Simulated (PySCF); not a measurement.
# Isomerisation enthalpies of C5H7N

**Experimental background.**

CRC Handbook of Chemistry and Physics lists, for the gas at 298.15 K: enthalpy of formation of `Cc1ccc[nH]1` (2-methyl-1H-pyrrole) 74 kJ/mol; enthalpy of formation of `Cn1cccc1` 103.1 kJ/mol.

The results are set against them at the end.

Differences of these values give the isomerisation enthalpies. Geometries: PBE0-D3(BJ)/def2-SVP; runs in PySCF, gas phase, with a dispersion term only where the level names one. Total electronic energies (Eh):

```
     SMILES  PBE0-D3(BJ)/def2-SVP
Cc1ccc[nH]1            -249.02853
   Cn1cccc1            -249.01697
```

Zero-point and thermal terms are left out, so the computed numbers are electronic energies.

**Comparison with experiment**

Relative to `Cc1ccc[nH]1`, the lowest by measurement, in kJ/mol (measured: enthalpies at 298.15 K; computed: electronic energies):

```
     SMILES  measured  PBE0-D3(BJ)/def2-SVP
Cc1ccc[nH]1       0.0                   0.0
   Cn1cccc1      29.1                  30.3
```

Measured values: 74 kJ/mol (298.15 K; CRC Handbook of Chemistry and Physics) for the first row; the others come from the same table. Unsigned miss: PBE0-D3(BJ)/def2-SVP 1.2 kJ/mol. Where a level misses, the cause wasn't examined.

Of two timed runs behind this (PBE0-D3(BJ)/def2-SVP geometry optimisation; inputs of 13 atoms), the shorter took 41 s of wall time and the longer 67 s, on one thread of Arm Neoverse V1 (where recorded). Some hosts were shared with other jobs.
